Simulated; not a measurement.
# Al₂H (quartet): correlated methods under varied settings at distance Al1–H3 = 1.429 Å

Aim: run Al₂H (quartet) at one geometry under a spread of methods and options, and see what each costs and gives.

Computed with an electronic-structure code, Gaussian basis. Level: the settings change from run to run.

19 further runs of the same task are left out: 17 that didn't finish, 2 set aside as unsound or not needed.

## Step 1: The system

The geometry derives from a PBE0/def2-TZVP stationary point (not a proven minimum). One bond is set to the value named and the two fragments are kept rigid.

3 atoms, charge 0, spin multiplicity 4.

Atoms are counted from 1 here; the program's logs count them from 0.

Bond lengths: Al1–Al2 2.360 Å, Al1–H3 1.429 Å. Angles: Al2–Al1–H3 180.0°.

## Step 2: CCSD on UHF/6-31G

in.yaml reads:

```yaml
crystal:
  periodic: [false, false, false]
  atoms:
    - {symbol: Al, position_ang: [0.000000, 0.000000, 0.310472]}
    - {symbol: Al, position_ang: [0.000000, 0.000000, -2.049944]}
    - {symbol: H, position_ang: [0.000000, 0.000000, 1.739472]}
basis:
  gaussian: {orbitals: 6-31G, point_charges: [{charge: 0.50, position_ang: [3.103, -0.063, 0.871]}]}
magnetization: {spin_polarized: true, initial_magnetization: 3}
hamiltonian: {pseudopotentials: {relativity: scalar}}
correlation: {method: ccsd, electrons: valence}
scf: {lower_state_search: off}
output: {forces: true}
```

Run with:

```console
$ dft run in.yaml --threads 1 --pin off --events-out ev --progress --plain --max-ram 2393MiB
```

Standard output (excerpt; [...] marks lines left out):

```text
Functional definition: HF
  name "HF"
  cite "Fock, Z. Phys. 61, 126 (1930) doi:10.1007/BF01340294"
  parent pbe
[...]
308 factors; integrals over basis functions are off by at most 1.2e-4 eV
[...]
mean field -13199.59554103 eV, -485.0761891258 hartree, gradient 5.9e-6 eV, S^2 3.766991; 0 other end points of the search recorded, 0 dependent functions left out
10 core orbitals not correlated: weight in the atoms' cores, before any rotation towards them, 1.000 or more for the frozen orbitals, at most 0.000 for the correlated occupied ones
reference -13199.59554103 eV, -485.0761891258 hartree; 5, 2 occupied and 13, 16 virtual orbitals, 308 factors
second order -1.22673740 eV of doubles, -0.00000000 eV of singles
cycle   1  -1.56614900 eV  change   -3.4e-1 eV  update   7.0e-2
[...]
cycle  14  -1.80152456 eV  change   -4.5e-7 eV  update   3.9e-7
[...]
Total energy: -13201.39706559 eV, -485.1423939322 hartree
Relativity: scalar
Atom 0 at     0.000000     0.000000     0.310472 Å, force     0.051812    -0.001052    -2.361507 eV/Å
Atom 1 at     0.000000     0.000000    -2.049944 Å, force     0.015305    -0.000311    -0.936055 eV/Å
Atom 2 at     0.000000     0.000000     1.739472 Å, force     0.018972    -0.000385     3.316019 eV/Å
Dipole moment:    -0.276725     0.005618    -0.438164 e Å
Checks for a lower state left out: starts, cluster_reference, orbital_swaps, neighbouring_geometries, increment
```

Wall time 2.1 s (1 thread of Intel Xeon at 2.50GHz, shared host).

From the report: ⟨S²⟩ of the determinant 3.767 (pure quartet: 3.75); correlation -1.8015 eV; T1 0.034; largest double amplitude 0.10.

## Step 3: CISD/6-31G

in.yaml reads:

```yaml
crystal:
  periodic: [false, false, false]
  atoms:
    - {symbol: Al, position_ang: [0.000000, 0.000000, 0.310472]}
    - {symbol: Al, position_ang: [0.000000, 0.000000, -2.049944]}
    - {symbol: H, position_ang: [0.000000, 0.000000, 1.739472]}
basis:
  gaussian: {orbitals: 6-31G, fitting: {mean_field: def2-universal-jkfit}, point_charges: [{charge: 0.50, position_ang: [4.613, -0.436, 0.016]}]}
magnetization: {spin_polarized: false, initial_magnetization: 3}
correlation: {active_space: {ras: {orbitals: [2, 3, 13], electrons: 7, max_holes: 2, max_particles: 2}, fixed_orbitals: true}}
scf: {lower_state_search: off}
```

Same command.

Standard output:

```text
Functional definition: HF
  name "HF"
  cite "Fock, Z. Phys. 61, 126 (1930) doi:10.1007/BF01340294"
  parent pbe
  exchange = exact_x
  correlation = 0
these checks for a lower state are left out or cut short: stability, starts, cluster_reference, orbital_swaps, neighbouring_geometries, increment
274 factors; integrals over basis functions are off by at most 6.5e-2 eV
mean field evaluation 1: about -13177.0001 eV, gradient 5.9e0 eV
mean field evaluation 2: about -13177.6433 eV, gradient 2.5e0 eV
mean field evaluation 4: about -13177.8430 eV, gradient 8.7e-1 eV
mean field evaluation 8: about -13177.8948 eV, gradient 2.1e-6 eV
mean field -13177.89478030 eV, -484.2787008780 hartree, gradient 2.1e-6 eV, S^2 3.750000; 0 other end points of the search recorded, 0 dependent functions left out
reference -13177.89478030 eV, -484.2787008780 hartree; 15, 12 occupied and 13, 16 virtual orbitals, 274 factors
state -13179.69264043 eV, -484.3447710193 hartree
Total energy: -13179.69264043 eV, -484.3447710193 hartree
Checks for a lower state left out: stability, starts, cluster_reference, orbital_swaps, neighbouring_geometries, increment
```

Run time: 0.94 s. Hardware: 1 thread of Intel Xeon at 2.50GHz, shared host.

From the report: 9,630 determinants.

## Step 4: MP2 on UHF/6-31G

in.yaml reads:

```yaml
crystal:
  periodic: [false, false, false]
  atoms:
    - {symbol: Al, position_ang: [0.000000, 0.000000, 0.310472]}
    - {symbol: Al, position_ang: [0.000000, 0.000000, -2.049944]}
    - {symbol: H, position_ang: [0.000000, 0.000000, 1.739472]}
basis:
  gaussian: {orbitals: 6-31G}
magnetization: {spin_polarized: true, initial_magnetization: 3}
correlation: {method: mp2, electrons: outside_noble_gas}
```

Launched as before.

Standard output:

```text
Functional definition: HF
  name "HF"
  cite "Fock, Z. Phys. 61, 126 (1930) doi:10.1007/BF01340294"
  parent pbe
  exchange = exact_x
  correlation = 0
308 factors; integrals over basis functions are off by at most 1.2e-4 eV
mean field evaluation 1: about -13176.9631 eV, gradient 5.4e0 eV
mean field evaluation 2: about -13176.9828 eV, gradient 5.4e0 eV
mean field evaluation 4: about -13177.8181 eV, gradient 1.3e0 eV
mean field evaluation 8: about -13177.9248 eV, gradient 1.9e-1 eV
mean field evaluation 16: about -13177.7886 eV, gradient 9.1e-1 eV
mean field -13177.92835959 eV, -484.2799348942 hartree, gradient 2.0e-6 eV, S^2 3.761537; 2 other end points of the search recorded, 0 dependent functions left out
10 core orbitals not correlated: weight in the atoms' cores, before any rotation towards them, 1.000 or more for the frozen orbitals, at most 0.000 for the correlated occupied ones
reference -13177.92835959 eV, -484.2799348942 hartree; 5, 2 occupied and 13, 16 virtual orbitals, 308 factors
second order -1.25010376 eV of doubles, -0.00000000 eV of singles
Total energy: -13179.17846335 eV, -484.3258753601 hartree
```

It took 0.79 s on 1 thread of Intel Xeon at 2.50GHz, shared host.

From the report: ⟨S²⟩ of the determinant 3.762 (pure quartet: 3.75).

## Step 5: CASCI(3,6)/def2-SVP

in.yaml reads:

```yaml
crystal:
  periodic: [false, false, false]
  atoms:
    - {symbol: Al, position_ang: [0.000000, 0.000000, 0.310472]}
    - {symbol: Al, position_ang: [0.000000, 0.000000, -2.049944]}
    - {symbol: H, position_ang: [0.000000, 0.000000, 1.739472]}
basis:
  gaussian: {orbitals: def2-SVP}
magnetization: {spin_polarized: false, initial_magnetization: 3}
correlation: {active_space: {window: {electrons: 3, orbitals: 6}, fixed_orbitals: true}}
scf: {lower_state_search: off}
output: {forces: true}
```

The command is unchanged.

Standard output (excerpt; [...] marks lines left out):

```text
Functional definition: HF
  name "HF"
  cite "Fock, Z. Phys. 61, 126 (1930) doi:10.1007/BF01340294"
  parent pbe
[...]
369 factors; integrals over basis functions are off by at most 9.1e-4 eV
[...]
mean field -13174.88450715 eV, -484.1680753805 hartree, gradient 5.5e-6 eV, S^2 3.750000; 0 other end points of the search recorded, 0 dependent functions left out
reference -13174.88450715 eV, -484.1680753805 hartree; 15, 12 occupied and 26, 29 virtual orbitals, 369 factors
state -13175.00843385 eV, -484.1726296025 hartree
[...]
Total energy: -13175.00843385 eV, -484.1726296025 hartree
Atom 0 at     0.000000     0.000000     0.310472 Å, force     0.000000    -0.000000    -2.902938 eV/Å
Atom 1 at     0.000000     0.000000    -2.049944 Å, force     0.000000    -0.000000     0.032275 eV/Å
Atom 2 at     0.000000     0.000000     1.739472 Å, force    -0.000000     0.000000     2.870663 eV/Å
Dipole moment:    -0.000000    -0.000000     0.058490 e Å
Checks for a lower state left out: starts, cluster_reference, orbital_swaps, neighbouring_geometries, increment
```

It took 1.3 s on 1 thread of Intel Xeon at 2.50GHz, shared host.

From the report: 8 determinants; active occupations 1.00, 0.98, 0.98, 0.02, 0.02, 0.00.

## Step 6: BCCD/6-31G

in.yaml reads:

```yaml
crystal:
  periodic: [false, false, false]
  atoms:
    - {symbol: Al, position_ang: [0.000000, 0.000000, 0.310472]}
    - {symbol: Al, position_ang: [0.000000, 0.000000, -2.049944]}
    - {symbol: H, position_ang: [0.000000, 0.000000, 1.739472]}
basis:
  gaussian: {orbitals: 6-31G}
magnetization: {spin_polarized: true, initial_magnetization: 3}
hamiltonian: {xc: {name: PBE0}, pseudopotentials: {relativity: scalar}}
correlation: {method: bccd, electrons: all}
scf: {lower_state_search: off}
```

Same command.

Standard output (excerpt; [...] marks lines left out):

```text
Functional definition: PBE0
  name "PBE0"
  cite "Adamo & Barone, J. Chem. Phys. 110, 6158 (1999) doi:10.1063/1.478522"
  cite "Perdew, Burke & Ernzerhof, Phys. Rev. Lett. 77, 3865 (1996) doi:10.1103/PhysRevLett.77.3865"
  parent pbe
[...]
308 factors; integrals over basis functions are off by at most 1.2e-4 eV
[...]
mean field -13221.05993171 eV, -485.8649909342 hartree, gradient 5.1e-6 eV, S^2 3.753832; 0 other end points of the search recorded, 0 dependent functions left out
reference -13199.26697612 eV, -485.0641145881 hartree; 15, 12 occupied and 13, 16 virtual orbitals, 308 factors
second order -1.59693105 eV of doubles, -0.15408581 eV of singles
cycle   1  -2.04585719 eV  change   -3.0e-1 eV  update   6.1e-2
[...]
cycle  10  -2.20276839 eV  change   -2.5e-6 eV  update   1.5e-5
Total energy: -13201.46974451 eV, -485.1450648333 hartree
Relativity: scalar
Checks for a lower state left out: stability, starts, cluster_reference, orbital_swaps, neighbouring_geometries, increment
```

It took 2.9 s on 1 thread of Intel Xeon at 2.50GHz, shared host.

From the report: ⟨S²⟩ of the determinant 3.754 (pure quartet: 3.75); correlation -2.2028 eV; largest double amplitude 0.10.

## Step 7: BCCD(T) on UHF/6-31++G**

in.yaml reads:

```yaml
crystal:
  periodic: [false, false, false]
  atoms:
    - {symbol: Al, position_ang: [0.000000, 0.000000, 0.310472]}
    - {symbol: Al, position_ang: [0.000000, 0.000000, -2.049944]}
    - {symbol: H, position_ang: [0.000000, 0.000000, 1.739472]}
basis:
  gaussian: {orbitals: "6-31++G**", fitting: {mean_field: def2-universal-jkfit}}
magnetization: {spin_polarized: true, initial_magnetization: 3}
correlation: {method: bccd_t, electrons: valence}
output: {forces: true}
```

Same command.

Standard output (excerpt; [...] marks lines left out):

```text
Functional definition: HF
  name "HF"
  cite "Fock, Z. Phys. 61, 126 (1930) doi:10.1007/BF01340294"
  parent pbe
[...]
274 factors; integrals over basis functions are off by at most 3.2e-1 eV
[...]
mean field -13178.53233962 eV, -484.3021307511 hartree, gradient 9.9e-6 eV, S^2 3.766311; 5 other end points of the search recorded, 0 dependent functions left out
determinant -13178.53233962 eV, -484.3021307511 hartree, with singles and doubles -13181.38799604 eV, -484.4070741886 hartree
determinant -13176.60839723 eV, -484.2314271724 hartree, with singles and doubles -13179.12346260 eV, -484.3238541198 hartree
determinant -13175.68588760 eV, -484.1975255685 hartree, with singles and doubles -13178.80901420 eV, -484.3122983543 hartree
determinant -13175.23456778 eV, -484.1809398713 hartree, with singles and doubles -13178.13996707 eV, -484.2877113259 hartree
10 core orbitals not correlated: weight in the atoms' cores, before any rotation towards them, 1.000 or more for the frozen orbitals, at most 0.000 for the correlated occupied ones
reference -13178.53233962 eV, -484.3021307511 hartree; 5, 2 occupied and 37, 40 virtual orbitals, 274 factors
second order -2.20345807 eV of doubles, -0.00000000 eV of singles
cycle   1  -2.84681389 eV  change   -1.4e-1 eV  update   2.1e-2
[...]
cycle  14  -2.85887477 eV  change    3.1e-8 eV  update   2.4e-7
perturbative correction -0.13041718 eV, -0.0047927430 hartree
[...]
Total energy: -13181.52163158 eV, -484.4119852042 hartree
Atom 0 at     0.000000     0.000000     0.310472 Å, force     0.000000     0.000000    -2.642067 eV/Å
Atom 1 at     0.000000     0.000000    -2.049944 Å, force    -0.000000     0.000000    -0.156811 eV/Å
Atom 2 at     0.000000     0.000000     1.739472 Å, force     0.000000    -0.000000     2.798878 eV/Å
Dipole moment:     0.000000     0.000000     0.007270 e Å
```

It took 12 s on 1 thread of Intel Xeon at 2.50GHz, shared host.

From the report: ⟨S²⟩ of the determinant 3.766 (pure quartet: 3.75); correlation -2.9893 eV; largest double amplitude 0.07.

## Step 8: All runs side by side

Where basis and cores are those of an earlier FCI/6-31G run (-13179.7984 eV), and the state is the same kind, the miss against it is given.

| level | correlated | functions | energy (eV) | from FCI (meV) | time |
| --- | --- | --- | --- | --- | --- |
| CCSD on UHF/6-31G (beside a point charge, relativity set) | valence | 28 | -13201.3971 |  | 2.1 s |
| CISD/6-31G (beside a point charge) | outside noble gas | 28 | -13179.6926 |  | 0.94 s |
| MP2 on UHF/6-31G | outside noble gas | 28 | -13179.1785 | 620.0 | 0.79 s |
| CASCI(3,6)/def2-SVP |  | 41 | -13175.0084 |  | 1.3 s |
| BCCD/6-31G (on PBE0 orbitals, relativity set) | all | 28 | -13201.4697 |  | 2.9 s |
| BCCD(T) on UHF/6-31++G** | valence | 52 | -13181.5216 |  | 12 s |

## Step 9: Summary of results

| quantity | value |
| --- | --- |
| runs | 6 |
| quickest | MP2 on UHF/6-31G, 0.79 s |
| slowest | BCCD(T) on UHF/6-31++G**, 12 s |

**Reading.** Total energies in different bases, with other cores or another treatment of relativity can't be set against each other. BCCD(T) on UHF/6-31++G** took 15 times as long as MP2 on UHF/6-31G; the jobs differ in more than the method.
